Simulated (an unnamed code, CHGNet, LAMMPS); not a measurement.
# How well does each level of theory give the elastic constant C12 of fcc Al?

Reference value: 61.9 GPa (measured, 0 K, low-temperature values given for 0 K; zero-point effects included; as tabulated in Li et al. (2021), arXiv:2102.01972).

### Question
What do Lennard-Jones jacobson2022, CHGNet-r²SCAN, LDA, BLYP, PBE, PBEsol, revPBE, RPBE, PBE-D3(BJ), r²SCAN, r²SCAN+rVV10 give, and how far is each from the reference?

### Answer

| level (code) | value (GPa) | cell (Å³/atom) | difference (%) |
|---|---|---|---|
| Lennard-Jones jacobson2022 (LAMMPS) | 211 | 16.48 | +241 |
| CHGNet-r²SCAN | 56.9 | 15.83 | -8.1 |
| LDA (unnamed code) | 69.3 | 15.79 | +12.0 |
| BLYP (unnamed code) | 50.3 | 17.41 | -18.7 |
| PBE (unnamed code) | 64.6 | 16.48 | +4.4 |
| PBEsol (unnamed code) | 67.9 | 16.17 | +9.7 |
| revPBE (unnamed code) | 63.2 | 16.72 | +2.1 |
| RPBE (unnamed code) | 62.8 | 16.79 | +1.5 |
| PBE-D3(BJ) (unnamed code) | 70.1 | 15.78 | +13.2 |
| r²SCAN (unnamed code) | 73.3 | 15.90 | +18.4 |
| r²SCAN+rVV10 (unnamed code) | 73.9 | 15.84 | +19.4 |

Once the reference is moved by up to 5.0 % (a margin picked here for doubts on the reference and the settings, and for temperature and zero-point motion) and values within 1.7 % count as equal, the nearest can be RPBE (+1.5 %), revPBE (+2.1 %), PBE (+4.4 %) or CHGNet-r²SCAN (-8.1 %). Farthest off among them: Lennard-Jones jacobson2022 (+241 %).

The measured value isn't corrected to a static lattice, so vibrations enter the comparison.  PBE-D3(BJ): the dispersion coefficients are held fixed in the derivatives. Each level is taken at its own relaxed cell. Cutoffs differ between the levels. The unnamed code's density-functional and Hartree–Fock values are scalar-relativistic unless marked +SOC, with PAW data made under PBE.

Empirical potentials (Lennard-Jones jacobson2022) are fitted to chosen data: where that held the value shown, agreement is built in, and what lay outside the fit can be far off. Machine-learned potentials (CHGNet-r²SCAN) are trained on DFT data: a solid inside that data is no test of them.

Differences are worked out from the printed values.

The unnamed code is a first-principles code.
